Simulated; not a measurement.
# NH3 (triplet): B3LYP, wB97X-V, wB97M-V over a scan of the distance H1–H2 along a hydrogen transfer, 6-31G, part 3 of 3

Gaussian basis; 6-31G, all electrons in the functionals.

**22. wB97M-V, 0.820 Å**

Input file in.yaml:

```yaml
crystal:
  periodic: [false, false, false]
  atoms:
    - {symbol: H, position_ang: [-2.101907, 0.059434, 0.000000]}
    - {symbol: H, position_ang: [-1.281907, 0.059434, 0.000000]}
    - {symbol: N, position_ang: [0.209093, 0.059434, 0.000000]}
    - {symbol: H, position_ang: [0.478175, -0.944792, 0.000000]}
basis:
  gaussian: {orbitals: 6-31G}
magnetization: {spin_polarized: true, initial_magnetization: 2}
hamiltonian: {xc: {name: wB97M-V}}
output: {orbitals: {seedname: orbitals}}
```

Run with:

```console
dft run in.yaml --threads 1 --pin off --events-out ev --progress --plain --max-ram 2393MiB
```

The log of the run, shortened:

```text
Functional definition: wB97M-V
  name "wB97M-V"
  cite "Mardirossian & Head-Gordon, J. Chem. Phys. 144, 214110 (2016) doi:10.1063/1.4952647"
  cite "Becke, J. Chem. Phys. 107, 8554 (1997) doi:10.1063/1.475007"
  cite "Vydrov & Van Voorhis, J. Chem. Phys. 133, 244103 (2010) doi:10.1063/1.3521275"
  # Of w^i u^j: cxij and so on, Table III.
[...]
  gx(w, u) = 1 - cx + cx01*u + cx10*w
[...]
228 factors; integrals over basis functions are off by at most 1.0e-3 eV
78 factors; integrals over basis functions are off by at most 8.0e-6 eV
[...]
mean field -1532.59667759 eV, -56.3218890702 hartree, gradient 7.1e-5 eV, S^2 2.008523; 0 other end points of the search recorded, 0 dependent functions left out
reference -1532.59669549 eV, -56.3218897278 hartree; 6, 4 occupied and 9, 11 virtual orbitals, 228 factors
Total energy: -1532.59669549 eV, -56.3218897278 hartree
```

It took 1.5 s on 1 thread of Intel Xeon Platinum 8259CL at 2.50GHz, shared host.

From the report: ⟨S²⟩ of the determinant 2.009 (pure triplet: 2.00).

From 0.745 Å: +8.1 kJ/mol.

**23. wB97M-V, 0.895 Å**

Input file in.yaml:

```yaml
crystal:
  periodic: [false, false, false]
  atoms:
    - {symbol: H, position_ang: [-2.106345, 0.059434, 0.000000]}
    - {symbol: H, position_ang: [-1.211345, 0.059434, 0.000000]}
    - {symbol: N, position_ang: [0.204655, 0.059434, 0.000000]}
    - {symbol: H, position_ang: [0.473736, -0.944792, 0.000000]}
basis:
  gaussian: {orbitals: 6-31G}
magnetization: {spin_polarized: true, initial_magnetization: 2}
hamiltonian: {xc: {name: wB97M-V}}
output: {orbitals: {seedname: orbitals}}
```

The command is unchanged.

The log of the run, shortened:

```text
Functional definition: wB97M-V
  name "wB97M-V"
  cite "Mardirossian & Head-Gordon, J. Chem. Phys. 144, 214110 (2016) doi:10.1063/1.4952647"
  cite "Becke, J. Chem. Phys. 107, 8554 (1997) doi:10.1063/1.475007"
  cite "Vydrov & Van Voorhis, J. Chem. Phys. 133, 244103 (2010) doi:10.1063/1.3521275"
  # Of w^i u^j: cxij and so on, Table III.
[...]
  gx(w, u) = 1 - cx + cx01*u + cx10*w
[...]
228 factors; integrals over basis functions are off by at most 8.3e-4 eV
78 factors; integrals over basis functions are off by at most 4.8e-6 eV
[...]
mean field -1532.43967036 eV, -56.3161191607 hartree, gradient 8.2e-5 eV, S^2 2.011354; 0 other end points of the search recorded, 0 dependent functions left out
reference -1532.43968829 eV, -56.3161198198 hartree; 6, 4 occupied and 9, 11 virtual orbitals, 228 factors
Total energy: -1532.43968829 eV, -56.3161198198 hartree
```

Wall time 1.5 s (1 thread of Intel Xeon Platinum 8259CL at 2.50GHz, shared host).

From the report: ⟨S²⟩ of the determinant 2.011 (pure triplet: 2.00).

From 0.745 Å: +23.3 kJ/mol.

**24. wB97M-V, 0.970 Å**

Input file in.yaml:

```yaml
crystal:
  periodic: [false, false, false]
  atoms:
    - {symbol: H, position_ang: [-2.110784, 0.059434, 0.000000]}
    - {symbol: H, position_ang: [-1.140784, 0.059434, 0.000000]}
    - {symbol: N, position_ang: [0.200216, 0.059434, 0.000000]}
    - {symbol: H, position_ang: [0.469298, -0.944792, 0.000000]}
basis:
  gaussian: {orbitals: 6-31G}
magnetization: {spin_polarized: true, initial_magnetization: 2}
hamiltonian: {xc: {name: wB97M-V}}
output: {orbitals: {seedname: orbitals}}
```

Launched as before.

The log of the run, shortened:

```text
Functional definition: wB97M-V
  name "wB97M-V"
  cite "Mardirossian & Head-Gordon, J. Chem. Phys. 144, 214110 (2016) doi:10.1063/1.4952647"
  cite "Becke, J. Chem. Phys. 107, 8554 (1997) doi:10.1063/1.475007"
  cite "Vydrov & Van Voorhis, J. Chem. Phys. 133, 244103 (2010) doi:10.1063/1.3521275"
  # Of w^i u^j: cxij and so on, Table III.
[...]
  gx(w, u) = 1 - cx + cx01*u + cx10*w
[...]
228 factors; integrals over basis functions are off by at most 7.0e-4 eV
78 factors; integrals over basis functions are off by at most 4.3e-6 eV
[...]
mean field -1532.28648441 eV, -56.3104896809 hartree, gradient 6.2e-5 eV, S^2 2.014673; 0 other end points of the search recorded, 0 dependent functions left out
reference -1532.28650237 eV, -56.3104903411 hartree; 6, 4 occupied and 9, 11 virtual orbitals, 228 factors
Total energy: -1532.28650237 eV, -56.3104903411 hartree
```

Wall time 1.4 s (1 thread of Intel Xeon Platinum 8259CL at 2.50GHz, shared host).

From the report: ⟨S²⟩ of the determinant 2.015 (pure triplet: 2.00).

From 0.745 Å: +38.1 kJ/mol.

**25. wB97M-V, 1.046 Å**

Input file in.yaml:

```yaml
crystal:
  periodic: [false, false, false]
  atoms:
    - {symbol: H, position_ang: [-2.115282, 0.059434, 0.000000]}
    - {symbol: H, position_ang: [-1.069282, 0.059434, 0.000000]}
    - {symbol: N, position_ang: [0.195718, 0.059434, 0.000000]}
    - {symbol: H, position_ang: [0.464799, -0.944792, 0.000000]}
basis:
  gaussian: {orbitals: 6-31G}
magnetization: {spin_polarized: true, initial_magnetization: 2}
hamiltonian: {xc: {name: wB97M-V}}
output: {orbitals: {seedname: orbitals}}
```

The command is unchanged.

The log of the run, shortened:

```text
Functional definition: wB97M-V
  name "wB97M-V"
  cite "Mardirossian & Head-Gordon, J. Chem. Phys. 144, 214110 (2016) doi:10.1063/1.4952647"
  cite "Becke, J. Chem. Phys. 107, 8554 (1997) doi:10.1063/1.475007"
  cite "Vydrov & Van Voorhis, J. Chem. Phys. 133, 244103 (2010) doi:10.1063/1.3521275"
  # Of w^i u^j: cxij and so on, Table III.
[...]
  gx(w, u) = 1 - cx + cx01*u + cx10*w
[...]
228 factors; integrals over basis functions are off by at most 6.1e-4 eV
78 factors; integrals over basis functions are off by at most 4.0e-6 eV
[...]
mean field -1532.18811819 eV, -56.3068747892 hartree, gradient 6.4e-5 eV, S^2 2.016414; 0 other end points of the search recorded, 0 dependent functions left out
reference -1532.18813615 eV, -56.3068754491 hartree; 6, 4 occupied and 9, 11 virtual orbitals, 228 factors
Total energy: -1532.18813615 eV, -56.3068754491 hartree
```

Wall time 1.4 s (1 thread of Intel Xeon Platinum 8259CL at 2.50GHz, shared host).

From the report: ⟨S²⟩ of the determinant 2.016 (pure triplet: 2.00).

From 0.745 Å: +47.6 kJ/mol.

**26. wB97M-V, 1.121 Å**

Input file in.yaml:

```yaml
crystal:
  periodic: [false, false, false]
  atoms:
    - {symbol: H, position_ang: [-2.119721, 0.059434, 0.000000]}
    - {symbol: H, position_ang: [-0.998721, 0.059434, 0.000000]}
    - {symbol: N, position_ang: [0.191279, 0.059434, 0.000000]}
    - {symbol: H, position_ang: [0.460361, -0.944792, 0.000000]}
basis:
  gaussian: {orbitals: 6-31G}
magnetization: {spin_polarized: true, initial_magnetization: 2}
hamiltonian: {xc: {name: wB97M-V}}
output: {orbitals: {seedname: orbitals}}
```

Launched as before.

The log of the run, shortened:

```text
Functional definition: wB97M-V
  name "wB97M-V"
  cite "Mardirossian & Head-Gordon, J. Chem. Phys. 144, 214110 (2016) doi:10.1063/1.4952647"
  cite "Becke, J. Chem. Phys. 107, 8554 (1997) doi:10.1063/1.475007"
  cite "Vydrov & Van Voorhis, J. Chem. Phys. 133, 244103 (2010) doi:10.1063/1.3521275"
  # Of w^i u^j: cxij and so on, Table III.
[...]
  gx(w, u) = 1 - cx + cx01*u + cx10*w
[...]
228 factors; integrals over basis functions are off by at most 5.4e-4 eV
78 factors; integrals over basis functions are off by at most 3.8e-6 eV
[...]
mean field -1532.16195461 eV, -56.3059132953 hartree, gradient 5.4e-5 eV, S^2 2.014872; 0 other end points of the search recorded, 0 dependent functions left out
reference -1532.16197252 eV, -56.3059139534 hartree; 6, 4 occupied and 9, 11 virtual orbitals, 228 factors
Total energy: -1532.16197252 eV, -56.3059139534 hartree
```

It took 1.4 s on 1 thread of Intel Xeon Platinum 8259CL at 2.50GHz, shared host.

From the report: ⟨S²⟩ of the determinant 2.015 (pure triplet: 2.00).

From 0.745 Å: +50.1 kJ/mol.

**27. wB97M-V, 1.196 Å**

Input file in.yaml:

```yaml
crystal:
  periodic: [false, false, false]
  atoms:
    - {symbol: H, position_ang: [-2.124160, 0.059434, 0.000000]}
    - {symbol: H, position_ang: [-0.928160, 0.059434, 0.000000]}
    - {symbol: N, position_ang: [0.186840, 0.059434, 0.000000]}
    - {symbol: H, position_ang: [0.455922, -0.944792, 0.000000]}
basis:
  gaussian: {orbitals: 6-31G}
magnetization: {spin_polarized: true, initial_magnetization: 2}
hamiltonian: {xc: {name: wB97M-V}}
output: {forces: true, orbitals: {seedname: orbitals}}
```

The command is unchanged.

The log of the run:

```text
Functional definition: wB97M-V
  name "wB97M-V"
  cite "Mardirossian & Head-Gordon, J. Chem. Phys. 144, 214110 (2016) doi:10.1063/1.4952647"
  cite "Becke, J. Chem. Phys. 107, 8554 (1997) doi:10.1063/1.475007"
  cite "Vydrov & Van Voorhis, J. Chem. Phys. 133, 244103 (2010) doi:10.1063/1.3521275"
  # Of w^i u^j: cxij and so on, Table III.
  parameter omega = 0.3/bohr
  parameter cx = 0.15
  parameter cx01 = 1.007
  parameter cx10 = 0.259
  parameter css00 = 0.443
  parameter css04 = -1.437
  parameter css10 = -4.535
  parameter css20 = -3.390
  parameter css43 = 4.278
  parameter cos00 = 1.000
  parameter cos10 = 1.358
  parameter cos20 = 2.924
  parameter cos21 = -8.812
  parameter cos60 = -1.390
  parameter cos61 = 9.142
  parameter b = 6.0
  parameter c = 0.01
  gx(w, u) = 1 - cx + cx01*u + cx10*w
  gss(w, u) = css00 + css04*u^4 + css10*w + css20*w^2 + css43*w^4*u^3
  gos(w, u) = cos00 + cos10*w + (cos20 + cos21*u)*w^2 + (cos60 + cos61*u)*w^6
  exchange = spin_sum(e_x_unif_sr(omega)*gx(b97_w, b97_u_x)) + cx*exact_x_sr(omega) + exact_x_lr(omega)
  correlation = spin_sum(e_c_pw_mod_same_spin*gss(b97_w, b97_u_same))
      + integral(e_c_pw_mod_opposite_spin*gos(b97_w_opposite, b97_u_opposite)) + vv10(b, c)
228 factors; integrals over basis functions are off by at most 4.5e-4 eV
78 factors; integrals over basis functions are off by at most 3.6e-6 eV
mean field evaluation 1: about -1531.1175 eV, gradient 1.4e1 eV
mean field evaluation 2: about -1531.5791 eV, gradient 1.1e1 eV
mean field evaluation 4: about -1532.1767 eV, gradient 2.6e-1 eV
mean field evaluation 8: about -1532.1731 eV, gradient 5.9e-3 eV
mean field -1532.17305670 eV, -56.3063212894 hartree, gradient 3.3e-5 eV, S^2 2.011260; 0 other end points of the search recorded, 0 dependent functions left out
the calculation of the forces begins
reference -1532.17307454 eV, -56.3063219453 hartree; 6, 4 occupied and 9, 11 virtual orbitals, 228 factors
Total energy: -1532.17307454 eV, -56.3063219453 hartree
Atom 0 at    -2.124160     0.059434     0.000000 Å, force     0.003612    -0.109630    -0.000000 eV/Å
Atom 1 at    -0.928160     0.059434     0.000000 Å, force     0.093524     0.161751     0.000000 eV/Å
Atom 2 at     0.186840     0.059434     0.000000 Å, force    -0.068322     0.111622     0.000000 eV/Å
Atom 3 at     0.455922    -0.944792     0.000000 Å, force    -0.028814    -0.163743    -0.000000 eV/Å
Dipole moment:    -0.142069    -0.373477     0.000000 e Å
```

Wall time 1.7 s (1 thread of Intel Xeon Platinum 8259CL at 2.50GHz, shared host).

From the report: ⟨S²⟩ of the determinant 2.011 (pure triplet: 2.00).

From 0.745 Å: +49.0 kJ/mol.

**28. wB97M-V, 1.271 Å**

Input file in.yaml:

```yaml
crystal:
  periodic: [false, false, false]
  atoms:
    - {symbol: H, position_ang: [-2.128599, 0.059434, 0.000000]}
    - {symbol: H, position_ang: [-0.857599, 0.059434, 0.000000]}
    - {symbol: N, position_ang: [0.182401, 0.059434, 0.000000]}
    - {symbol: H, position_ang: [0.451483, -0.944792, 0.000000]}
basis:
  gaussian: {orbitals: 6-31G}
magnetization: {spin_polarized: true, initial_magnetization: 2}
hamiltonian: {xc: {name: wB97M-V}}
output: {forces: true, orbitals: {seedname: orbitals}}
```

The command is unchanged.

The log of the run:

```text
Functional definition: wB97M-V
  name "wB97M-V"
  cite "Mardirossian & Head-Gordon, J. Chem. Phys. 144, 214110 (2016) doi:10.1063/1.4952647"
  cite "Becke, J. Chem. Phys. 107, 8554 (1997) doi:10.1063/1.475007"
  cite "Vydrov & Van Voorhis, J. Chem. Phys. 133, 244103 (2010) doi:10.1063/1.3521275"
  # Of w^i u^j: cxij and so on, Table III.
  parameter omega = 0.3/bohr
  parameter cx = 0.15
  parameter cx01 = 1.007
  parameter cx10 = 0.259
  parameter css00 = 0.443
  parameter css04 = -1.437
  parameter css10 = -4.535
  parameter css20 = -3.390
  parameter css43 = 4.278
  parameter cos00 = 1.000
  parameter cos10 = 1.358
  parameter cos20 = 2.924
  parameter cos21 = -8.812
  parameter cos60 = -1.390
  parameter cos61 = 9.142
  parameter b = 6.0
  parameter c = 0.01
  gx(w, u) = 1 - cx + cx01*u + cx10*w
  gss(w, u) = css00 + css04*u^4 + css10*w + css20*w^2 + css43*w^4*u^3
  gos(w, u) = cos00 + cos10*w + (cos20 + cos21*u)*w^2 + (cos60 + cos61*u)*w^6
  exchange = spin_sum(e_x_unif_sr(omega)*gx(b97_w, b97_u_x)) + cx*exact_x_sr(omega) + exact_x_lr(omega)
  correlation = spin_sum(e_c_pw_mod_same_spin*gss(b97_w, b97_u_same))
      + integral(e_c_pw_mod_opposite_spin*gos(b97_w_opposite, b97_u_opposite)) + vv10(b, c)
228 factors; integrals over basis functions are off by at most 3.5e-4 eV
78 factors; integrals over basis functions are off by at most 3.4e-6 eV
mean field evaluation 1: about -1530.9767 eV, gradient 1.5e1 eV
mean field evaluation 2: about -1531.5238 eV, gradient 1.2e1 eV
mean field evaluation 4: about -1532.1472 eV, gradient 2.7e-1 eV
mean field evaluation 8: about -1532.1434 eV, gradient 3.7e-2 eV
mean field evaluation 16: about -1532.1435 eV, gradient 3.8e-5 eV
mean field -1532.14350300 eV, -56.3052352110 hartree, gradient 3.8e-5 eV, S^2 2.007776; 0 other end points of the search recorded, 0 dependent functions left out
the calculation of the forces begins
reference -1532.14352078 eV, -56.3052358645 hartree; 6, 4 occupied and 9, 11 virtual orbitals, 228 factors
Total energy: -1532.14352078 eV, -56.3052358645 hartree
Atom 0 at    -2.128599     0.059434     0.000000 Å, force    -0.370476    -0.086415     0.000000 eV/Å
Atom 1 at    -0.857599     0.059434     0.000000 Å, force    -1.137247     0.228937     0.000000 eV/Å
Atom 2 at     0.182401     0.059434     0.000000 Å, force     1.455735    -0.091182    -0.000000 eV/Å
Atom 3 at     0.451483    -0.944792     0.000000 Å, force     0.051988    -0.051341     0.000000 eV/Å
Dipole moment:    -0.193957    -0.377184     0.000000 e Å
```

Run time: 1.8 s. Hardware: 1 thread of Intel Xeon Platinum 8259CL at 2.50GHz, shared host.

From the report: ⟨S²⟩ of the determinant 2.008 (pure triplet: 2.00).

From 0.745 Å: +51.9 kJ/mol.

**29. The comparison**

The yardstick is full CI for this spin, exact in this basis with these frozen cores. It comes from earlier runs at the same points. Energies in kJ/mol, counted from 0.745 Å; blanks weren't run or aren't comparable.

```tsv
level	0.693 Å	0.745 Å	0.820 Å	0.895 Å	0.970 Å	1.046 Å	1.121 Å	1.196 Å	1.271 Å
FCI	1.1	0.0	12.1	31.0	48.6	58.6	59.1		
B3LYP	5.1	0.0	5.5	17.8	29.9	37.8	40.4	41.0	46.3
wB97X-V	3.8	0.0	8.0	23.2	38.1	47.5	49.3	47.3	49.1
wB97M-V	3.5	0.0	8.1	23.3	38.1	47.6	50.1	49.0	51.9
```

Largest miss and mean time a point (FCI took 2.6 s a point; shared hosts):

```tsv
level	largest miss (kJ/mol)	where	time a point
B3LYP	-20.8	1.046 Å	0.43 s
wB97X-V	-11.1	1.046 Å	1.6 s
wB97M-V	-11.1	1.046 Å	1.5 s
```

**30. Results**

What follows sums up all 3 parts.

```
                                        quantity                   value
span of the FCI curve (points where it is known)             59.1 kJ/mol
                             largest miss, B3LYP  -20.8 kJ/mol (1.046 Å)
                           largest miss, wB97X-V  -11.1 kJ/mol (1.046 Å)
                           largest miss, wB97M-V  -11.1 kJ/mol (1.046 Å)
```

Misses are known at 6 of 8 points at best, and only functionals with that many are ranked. Of the functionals, wB97X-V and wB97M-V keep the smallest largest miss at the points compared (at most 11.1 kJ/mol) and B3LYP strays most (20.8 kJ/mol, at 1.046 Å). Functionals and the yardstick converge differently with the basis, so part of each miss in 6-31G is the basis.
